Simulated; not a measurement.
Cubic perovskite BaSnO3: PBE at its full settings (plane-wave cutoff 520 eV, 8×8×8 k mesh, Fermi–Dirac smearing 0.01 eV, scalar-relativistic PAW data made under PBE) and at cheaper ones, in a cell of 5 atoms with Γ-centred meshes.

```
level and setting                              lattice parameter a (Å)  bulk modulus (GPa)
---------------------------------------------  -----------------------  ------------------
PBE                                                     4.176                 133
PBE (4×4×4 k mesh)                                      4.175                 131
PBE (6×6×6 k mesh)                                      4.176                 133
PBE (Fermi-Dirac smearing of 0.3 eV)                    4.182                 126
```

Largest shifts from the full settings: lattice constant a +0.1 % (PBE (Fermi-Dirac smearing of 0.3 eV)), against a difference of +1.46 % of the full result from the reference 4.116 Å (measured, temperature not stated, no zero-point or thermal correction; as tabulated in Lee et al. (2017), arXiv:1707.09778); bulk modulus from 133 to 126 GPa (PBE (Fermi-Dirac smearing of 0.3 eV)).

Caveats: the relaxation could not lower the start's symmetry, so the cell can be a saddle point above a distorted one (PBE, PBE (4×4×4 k mesh), PBE (6×6×6 k mesh), PBE (Fermi-Dirac smearing of 0.3 eV)). The program's density-functional and Hartree–Fock values are scalar-relativistic unless marked +SOC, with PAW data made under PBE.

Run with cheap settings on purpose, which may leave them unconverged: PBE (4×4×4 k mesh), PBE (6×6×6 k mesh), PBE (Fermi-Dirac smearing of 0.3 eV).

The program is an electronic-structure code.
